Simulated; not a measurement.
Computed properties of Al

Al:
Space group Fm-3m (No. 225); a = 3.982 Å, b = 3.982 Å, c = 3.982 Å, α = 90.00°, β = 90.00°, γ = 90.00°

```csv
atom,site,symmetry,x,y,z
Al,4a,m-3m,0.0000,0.0000,0.0000
```
(The calculation used a cell of 1 atom; values per cell refer to that cell.)

Space group Fm-3m (No. 225), fcc (Cu type); conventional cell a = b = c = 3.982 Å, α = β = γ = 90.00°.

Method: DFT-PBE+D3(BJ) with PAW potentials. Structure relaxed to zero pressure with the same functional. Other levels are named where they apply.

Cell and energy:

- Volume per atom = 15.78 Å³
- Density = 2.84 g/cm³

Electronic structure:

* **Electronic character**: metallic (no gap)
* **Density of states at the Fermi level**: 0.37 states/eV per atom (mean over ±0.08 eV)

Measured values beside these (the calculation is for a static lattice, so differences also hold thermal and zero-point effects unless the basis says static lattice):

| quantity | measured | PBE+D3(BJ) | basis and source |
|---|---|---|---|
| a (Å) | 4.018 | 3.982 | static lattice; 0 K; static lattice: zero-point anharmonic expansion removed; as given in Daniel Mejia-Rodriguez, S. B. Trickey, Physical review. B. (2018), arXiv:1807.09216 |

The PBE+D3(BJ) relaxation kept the symmetry of its start. The pairwise dispersion correction was not fitted to metals.

Potentials: the earlier of the program's two PAW sets.
